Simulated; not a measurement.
# SiH (doublet): one geometry, many settings

Aim: run SiH (doublet) at one geometry under a spread of methods and options, and see what each costs and gives.

Method: the settings change from run to run; program: unnamed code, Gaussian basis.

15 further runs of the same task are left out: 5 that didn't finish, 10 set aside as unsound or not needed.

## (1) The geometry

The geometry is a PBE0/def2-TZVP stationary point (not a proven minimum).

2 atoms, charge 0, spin multiplicity 2.

Atoms are counted from 1 here; the program's logs count them from 0.

Bond lengths: Si1–H2 1.532 Å.

## (2) MRCISD+Q(1,4)/def2-SVP

in.yaml reads:

```yaml
crystal:
  periodic: [false, false, false]
  atoms:
    - {symbol: Si, position_ang: [0.000000, 0.000000, 0.000000]}
    - {symbol: H, position_ang: [0.000000, 0.000000, 1.531705]}
basis:
  gaussian: {orbitals: def2-SVP}
magnetization: {spin_polarized: false, initial_magnetization: 1}
correlation: {method: fic_mrcisd_q, electrons: all, active_space: {window: {electrons: 1, orbitals: 4}}}
```

The run is started by

```bash
dft run in.yaml --threads 1 --pin off --events-out ev --progress --plain --max-ram 2393MiB
```

Log, cut to the lines that bear on the results:

```text
Functional definition: HF
  name "HF"
  cite "Fock, Z. Phys. 61, 126 (1930) doi:10.1007/BF01340294"
  parent pbe
[...]
219 factors; integrals over basis functions are off by at most 1.3e-3 eV
[...]
mean field -7873.07277983 eV, -289.3300880982 hartree, gradient 1.2e-6 eV, S^2 0.750000; 2 other end points of the search recorded, 0 dependent functions left out
reference -7873.07277983 eV, -289.3300880982 hartree; 8, 7 occupied and 15, 16 virtual orbitals, 219 factors
state -7873.07277983 eV, -289.3300880982 hartree
contracted CI cycle   1: correlation 0.00000000 eV, 0.0000000000 hartree, residual 1.25e1 eV
contracted CI cycle   2: correlation -2.46795656 eV, -0.0906957308 hartree, residual 2.42e0 eV
contracted CI cycle   3: correlation -2.57482630 eV, -0.0946231213 hartree, residual 9.88e-1 eV
contracted CI cycle   4: correlation -2.58947718 eV, -0.0951615310 hartree, residual 3.34e-1 eV
contracted CI cycle   5: correlation -2.59121092 eV, -0.0952252449 hartree, residual 9.46e-2 eV
contracted CI cycle   6: correlation -2.59141939 eV, -0.0952329061 hartree, residual 3.99e-2 eV
contracted CI cycle   7: correlation -2.59145560 eV, -0.0952342366 hartree, residual 1.84e-2 eV
contracted CI cycle   8: correlation -2.59145987 eV, -0.0952343937 hartree, residual 4.87e-3 eV
contracted CI cycle   9: correlation -2.59146013 eV, -0.0952344033 hartree, residual 1.23e-3 eV
state -7873.07277983 eV, -289.3300880982 hartree; corrected -7875.85291319 eV, -289.4322561148 hartree
WARN: 3 active orbitals are nearly empty or full. The corrections depend on them more than the energy does, and are more stable in an active space without them
Total energy: -7875.85291319 eV, -289.4322561148 hartree
```

It took 0.88 s on 1 thread of Intel Xeon Platinum 8259CL at 2.50GHz, shared host.

From the report: 1 determinant; active occupations 1.00, 0.00, 0.00, 0.00. The report marks this result as in doubt.

## (3) BCCD on ROHF/def2-mTZVP

in.yaml reads:

```yaml
crystal:
  periodic: [false, false, false]
  atoms:
    - {symbol: Si, position_ang: [0.000000, 0.000000, 0.000000]}
    - {symbol: H, position_ang: [0.000000, 0.000000, 1.531705]}
basis:
  gaussian: {orbitals: def2-mTZVP}
magnetization: {spin_polarized: false, initial_magnetization: 1}
correlation: {method: bccd, electrons: outside_noble_gas}
output: {forces: true}
```

The command is unchanged.

Log, cut to the lines that bear on the results:

```text
Functional definition: HF
  name "HF"
  cite "Fock, Z. Phys. 61, 126 (1930) doi:10.1007/BF01340294"
  parent pbe
[...]
218 factors; integrals over basis functions are off by at most 7.8e-4 eV
[...]
mean field -7875.61429715 eV, -289.4234871372 hartree, gradient 4.3e-6 eV, S^2 0.750000; 2 other end points of the search recorded, 0 dependent functions left out
5 core orbitals not correlated: weight in the atoms' cores, before any rotation towards them, 1.000 or more for the frozen orbitals, at most 0.000 for the correlated occupied ones
reference -7875.61429715 eV, -289.4234871372 hartree; 3, 2 occupied and 17, 18 virtual orbitals, 218 factors
second order -1.46412468 eV of doubles, -0.04633742 eV of singles
cycle   1  -1.87755342 eV  change   -3.7e-1 eV  update   5.6e-2
[...]
cycle  11  -2.05897637 eV  change   -5.0e-7 eV  update   7.2e-7
[...]
Total energy: -7877.67327352 eV, -289.4991531232 hartree
Atom 0 at     0.000000     0.000000     0.000000 Å, force    -0.000000     0.000000    -0.045416 eV/Å
Atom 1 at     0.000000     0.000000     1.531705 Å, force     0.000000    -0.000000     0.045416 eV/Å
Dipole moment:     0.000000    -0.000000     0.031363 e Å
```

Run time: 0.78 s. Hardware: 1 thread of Intel Xeon Platinum 8259CL at 2.50GHz, shared host.

From the report: correlation -2.0590 eV; largest double amplitude 0.08.

## (4) BCCD on UHF/pcseg-2

Changes to in.yaml since step 3:

```diff
@@ -6,4 +6,4 @@
 basis:
-  gaussian: {orbitals: def2-mTZVP}
-magnetization: {spin_polarized: false, initial_magnetization: 1}
+  gaussian: {orbitals: pcseg-2}
+magnetization: {spin_polarized: true, initial_magnetization: 1}
 correlation: {method: bccd, electrons: outside_noble_gas}
```

Launched as before.

Log, cut to the lines that bear on the results:

```text
Functional definition: HF
  name "HF"
  cite "Fock, Z. Phys. 61, 126 (1930) doi:10.1007/BF01340294"
  parent pbe
[...]
292 factors; integrals over basis functions are off by at most 1.1e-3 eV
[...]
mean field -7875.80974961 eV, -289.4306698827 hartree, gradient 8.8e-6 eV, S^2 0.763911; 8 other end points of the search recorded, 0 dependent functions left out
determinant -7875.80974961 eV, -289.4306698827 hartree, with singles and doubles -7878.53013129 eV, -289.5306420652 hartree
determinant -7873.52074352 eV, -289.3465504605 hartree, with singles and doubles -7876.14890559 eV, -289.4431336348 hartree
determinant -7873.47176188 eV, -289.3447504183 hartree, with singles and doubles -7875.97165475 eV, -289.4366197869 hartree
determinant -7872.32350546 eV, -289.3025527732 hartree, with singles and doubles -7875.03623004 eV, -289.4022435628 hartree
5 core orbitals not correlated: weight in the atoms' cores, before any rotation towards them, 1.000 or more for the frozen orbitals, at most 0.000 for the correlated occupied ones
reference -7875.80974961 eV, -289.4306698827 hartree; 3, 2 occupied and 40, 41 virtual orbitals, 292 factors
second order -2.05795813 eV of doubles, -0.00000000 eV of singles
cycle   1  -2.65192700 eV  change   -1.5e-1 eV  update   1.6e-2
[...]
cycle  13  -2.65472411 eV  change   -2.4e-8 eV  update   3.2e-8
[...]
Total energy: -7878.46447373 eV, -289.5282291945 hartree
Atom 0 at     0.000000     0.000000     0.000000 Å, force    -0.000000    -0.000000     0.211960 eV/Å
Atom 1 at     0.000000     0.000000     1.531705 Å, force     0.000000    -0.000000    -0.211960 eV/Å
Dipole moment:     0.000000     0.000000     0.016757 e Å
```

Wall time 3.4 s (1 thread of Intel Xeon Platinum 8259CL at 2.50GHz, shared host).

From the report: ⟨S²⟩ of the determinant 0.764 (pure doublet: 0.75); correlation -2.6547 eV; largest double amplitude 0.07.

## (5) CCSD(T) on UHF/cc-pVTZ

in.yaml reads:

```yaml
crystal:
  periodic: [false, false, false]
  atoms:
    - {symbol: Si, position_ang: [0.000000, 0.000000, 0.000000]}
    - {symbol: H, position_ang: [0.000000, 0.000000, 1.531705]}
basis:
  gaussian: {orbitals: cc-pVTZ}
magnetization: {spin_polarized: true, initial_magnetization: 1}
correlation: {method: ccsd_t, electrons: outside_noble_gas}
scf: {lower_state_search: full}
```

Same command.

Log, cut to the lines that bear on the results:

```text
Functional definition: HF
  name "HF"
  cite "Fock, Z. Phys. 61, 126 (1930) doi:10.1007/BF01340294"
  parent pbe
[...]
280 factors; integrals over basis functions are off by at most 7.7e-4 eV
[...]
mean field -7876.03313602 eV, -289.4388791816 hartree, gradient 1.1e-6 eV, S^2 0.788591; 13 other end points of the search recorded, 0 dependent functions left out
determinant -7876.03313602 eV, -289.4388791816 hartree, with singles and doubles -7878.94456407 eV, -289.5458721892 hartree
determinant -7873.80281431 eV, -289.3569163706 hartree, with singles and doubles -7876.53170114 eV, -289.4572011119 hartree
determinant -7873.72103479 eV, -289.3539110287 hartree, with singles and doubles -7876.37581610 eV, -289.4514724424 hartree
determinant -7876.03298278 eV, -289.4388735502 hartree, with singles and doubles -7878.94776078 eV, -289.5459896662 hartree
determinant -7876.03313602 eV, -289.4388791816 hartree, with singles and doubles -7878.88010282 eV, -289.5435032819 hartree
determinant -7876.03298278 eV, -289.4388735502 hartree, with singles and doubles -7878.88066195 eV, -289.5435238297 hartree
[...]
5 core orbitals not correlated: weight in the atoms' cores, before any rotation towards them, 1.000 or more for the frozen orbitals, at most 0.000 for the correlated occupied ones
reference -7876.03298278 eV, -289.4388735502 hartree; 3, 2 occupied and 40, 41 virtual orbitals, 280 factors
second order -2.19281012 eV of doubles, -0.00000000 eV of singles
cycle   1  -2.84767790 eV  change    1.3e-6 eV  update   1.8e-6
perturbative correction -0.08194243 eV, -0.0030113286 hartree
Total energy: -7878.96260310 eV, -289.5465351114 hartree
```

Run time: 2.6 s. Hardware: 1 thread of Intel Xeon Platinum 8259CL at 2.50GHz, shared host.

From the report: ⟨S²⟩ of the determinant 0.772 (pure doublet: 0.75); correlation -2.9296 eV; T1 0.019; largest double amplitude 0.08.

## (6) CCSDT on UHF/cc-pVTZ

in.yaml reads:

```yaml
crystal:
  periodic: [false, false, false]
  atoms:
    - {symbol: Si, position_ang: [0.000000, 0.000000, 0.000000]}
    - {symbol: H, position_ang: [0.000000, 0.000000, 1.531705]}
basis:
  gaussian: {orbitals: cc-pVTZ, point_charges: [{charge: -1.00, position_ang: [4.776, 0.118, -0.554]}]}
magnetization: {spin_polarized: true, initial_magnetization: 1}
hamiltonian: {pseudopotentials: {relativity: none}}
correlation: {method: ccsdt, electrons: outside_noble_gas}
scf: {omitted_lower_state_checks: [cluster_reference]}
```

The command is unchanged.

Log, cut to the lines that bear on the results:

```text
Functional definition: HF
  name "HF"
  cite "Fock, Z. Phys. 61, 126 (1930) doi:10.1007/BF01340294"
  parent pbe
[...]
521 factors; integrals over basis functions are off by at most 2.2e-7 eV
[...]
mean field -7876.21469954 eV, -289.4455515181 hartree, gradient 2.5e-6 eV, S^2 0.788622; 8 other end points of the search recorded, 0 dependent functions left out
5 core orbitals not correlated: weight in the atoms' cores, before any rotation towards them, 1.000 or more for the frozen orbitals, at most 0.000 for the correlated occupied ones
reference -7876.21469954 eV, -289.4455515181 hartree; 3, 2 occupied and 40, 41 virtual orbitals, 521 factors
second order -2.17091543 eV of doubles, -0.00000000 eV of singles
cycle   1  -2.59560759 eV  change   -4.2e-1 eV  update   6.7e-2
[...]
cycle  19  -2.93427704 eV  change    6.5e-8 eV  update   1.7e-7
Total energy: -7879.14897659 eV, -289.5533842105 hartree
Checks for a lower state left out: cluster_reference
```

Wall time 7 s (1 thread of Intel Xeon Platinum 8259CL at 2.50GHz, shared host).

From the report: ⟨S²⟩ of the determinant 0.789 (pure doublet: 0.75); correlation -2.9343 eV; T1 0.031; largest double amplitude 0.08.

## (7) All runs side by side

Where basis and cores are those of an earlier FCI/cc-pVTZ run (-7878.9859 eV), and the state is the same kind, the miss against it is given. † marks a result that the program doubts.

```csv
level,correlated,functions,energy (eV),from FCI (meV),time
"MRCISD+Q(1,4)/def2-SVP †",all,23,-7875.8529,,0.88 s
BCCD on ROHF/def2-mTZVP,outside noble gas,25,-7877.6733,,0.78 s
BCCD on UHF/pcseg-2,outside noble gas,48,-7878.4645,,3.4 s
CCSD(T) on UHF/cc-pVTZ,outside noble gas,48,-7878.9626,23.3,2.6 s
CCSDT on UHF/cc-pVTZ (beside a point charge),outside noble gas,48,-7879.1490,,7 s
```

## (8) Results

| quantity | value |
| --- | --- |
| runs | 5 |
| quickest | BCCD on ROHF/def2-mTZVP, 0.78 s |
| slowest | CCSDT on UHF/cc-pVTZ (beside a point charge), 7 s |

What this shows: Total energies in different bases, with other cores or another treatment of relativity can't be set against each other. CCSDT on UHF/cc-pVTZ (beside a point charge) took 9 times as long as BCCD on ROHF/def2-mTZVP; the jobs differ in more than the method.
